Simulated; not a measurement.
## Rhombohedral A7 Bi: properties by level of theory

Reference values: lattice constant a 4.533 Å (measured, low temperature, zero-point motion not removed, hexagonal setting; as tabulated in Arnaud et al. (2016), arXiv:1602.08959); lattice parameter c 11.796 Å (measured, low temperature, zero-point motion not removed, hexagonal setting; as tabulated in Arnaud et al. (2016), arXiv:1602.08959).

```
level (code)           lattice constant a (Å)  c axis length (Å)  band gap (eV)
---------------------  ----------------------  -----------------  -------------
PBE+SOC                            ?             12.349           0.00
PBE-D4                         4.531             11.648           0.00
r²SCAN+rVV10                       ?                  ?           0.00
HSE06-D3(BJ)                   4.455                  ?           0.00
r²SCAN0                        4.470                  ?           0.35
```

Q: Complete the blanks.

A: 
- PBE+SOC, lattice constant a (Å): 4.638
- r²SCAN+rVV10, lattice constant a (Å): 4.519
- r²SCAN+rVV10, c axis length (Å): 12.050
- HSE06-D3(BJ), c axis length (Å): 11.551
- r²SCAN0, c axis length (Å): 12.738

Differences from the reference values (errors of the level alone only where the reference is corrected to a static lattice):

| level | lattice constant a (%) | lattice parameter c (%) |
|---|---|---|
| PBE+SOC | +2.32 | +4.69 |
| PBE-D4 | -0.04 | -1.25 |
| r²SCAN+rVV10 | -0.31 | +2.15 |
| HSE06-D3(BJ) | -1.72 | -2.08 |
| r²SCAN0 | -1.39 | +7.99 |

Nearest: lattice constant a, not ranked (one source); lattice parameter c, not ranked (one source).

Computed values are for a static lattice. Levels without +SOC have no spin–orbit coupling; where heavier elements are present it shifts gaps, mostly down, and can invert bands. A gap of zero means that the bands touch or overlap; how far they overlap is not shown.  r²SCAN0: the cell comes from a level without a dispersion term, which matters for the spacing of layers, chains or molecules. Lattice constants are those of each level's own relaxed cell. Gaps are at that cell too, except for PBE+SOC, whose gap is at the measured cell. Real bismuth is a semimetal: the 0.35 eV gap of r²SCAN0 is read on an 8×8×8 k mesh, without spin–orbit coupling and at a cell with c far too long, and a mesh this coarse can miss the band edges or open a false gap under a hybrid. Cutoffs and k meshes differ between the levels. The program's density-functional and Hartree–Fock values are scalar-relativistic unless marked +SOC, with PAW data made under PBE.

Caveats: for a layered or molecular solid the relaxed cell lies over 5 % above the published volume, where the minimum can be shallow (PBE+SOC); the cell comes from a level without a dispersion term, which matters for the spacing of layers, chains or molecules (PBE+SOC, r²SCAN0). The program's density-functional and Hartree–Fock values are scalar-relativistic unless marked +SOC, with PAW data made under PBE.

Differences are worked out from the printed values.

Static lattice: no zero-point or thermal effects.
